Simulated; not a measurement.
Property card for Pt

Pt:
Space group Fm-3m (No. 225); a = 3.8936 Å, b = 3.8936 Å, c = 3.8936 Å, α = 90.00°, β = 90.00°, γ = 90.00°

```
atom  site  symmetry       x       y       z
----  ----  --------  ------  ------  ------
Pt      4a      m-3m  0.0000  0.0000  0.0000
```
(The calculation used a cell of 1 atom; values per cell refer to that cell.)

Space group Fm-3m (No. 225), fcc (Cu type); conventional cell a = 3.8936 Å, b = 3.8936 Å, c = 3.8936 Å, α = 90.00°, β = 90.00°, γ = 90.00°.

Method: LDA (plane waves, PAW). Geometry: relaxed at this level of theory. Other levels are named where they apply.

Cell and energy:

- Volume per atom: 14.76 Å³
- Density: 21.95 g/cm³

Electronic structure:

- Electronic character = metallic (no gap)
- Density of states at the Fermi level = 2.0 states/eV per atom (mean over ±0.08 eV)

Mechanics:

* **Bulk modulus (Birch–Murnaghan fit)**: 307 GPa
* **Pressure derivative B′**: 5.3
* **Elastic constants (relaxed ions, GPa)**: C11 = 384, C12 = 270, C44 = 91.6
* **Mechanical stability**: stable (all eigenvalues of C positive)
* **Hill bulk and shear moduli**: 308 and 75.7 GPa
* **Young's modulus**: 210 GPa
* **Poisson's ratio**: 0.39
* **Debye temperature from the elastic constants**: 255 K

Measured values beside these (the calculation is for a static lattice, so differences also hold thermal and zero-point effects unless the basis says static lattice):

| quantity | measured | LDA | basis and source |
|---|---|---|---|
| a (Å) | 3.913 | 3.894 | static lattice; 0 K; static lattice: zero-point anharmonic expansion removed; as given in Daniel Mejia-Rodriguez, S. B. Trickey, Physical review. B. (2018), arXiv:1807.09216 |
| B₀ (GPa) | 289 | 307 | static lattice; 0 K; corrected for temperature and zero-point phonon effects; as given in H. Levämäki, M. P. J. Punkkinen, K. Kokko et al., Physical Review B (2014), arXiv:1402.3671 |
| C11 (GPa) | 358 | 384 | 0 K or low temperature; 0 K; low-temperature values given for 0 K; zero-point effects included; as given in Changle Li, Song Lu, Levente Vitos, Scripta Materialia (2021), arXiv:2102.01972 |
| C12 (GPa) | 254 | 270 | 0 K or low temperature; 0 K; low-temperature values given for 0 K; zero-point effects included; as given in Changle Li, Song Lu, Levente Vitos, Scripta Materialia (2021), arXiv:2102.01972 |
| C44 (GPa) | 77.4 | 91.6 | 0 K or low temperature; 0 K; low-temperature values given for 0 K; zero-point effects included; as given in Changle Li, Song Lu, Levente Vitos, Scripta Materialia (2021), arXiv:2102.01972 |

The LDA relaxation kept the symmetry of its start. No spin polarisation was allowed. As this level gives no gap, shear constants depend on the k-mesh and smearing (Fermi–Dirac, 0.1 eV here). On the denser mesh and wider smearing of the elastic run this cell carries a stress of 0.4 GPa. Spin–orbit coupling is left out wherever it is not named.

Potentials: the earlier of the program's two PAW sets. The files were generated under PBE; for other functionals the program regenerates the frozen cores, and for LDA and PBEsol the local potential too.
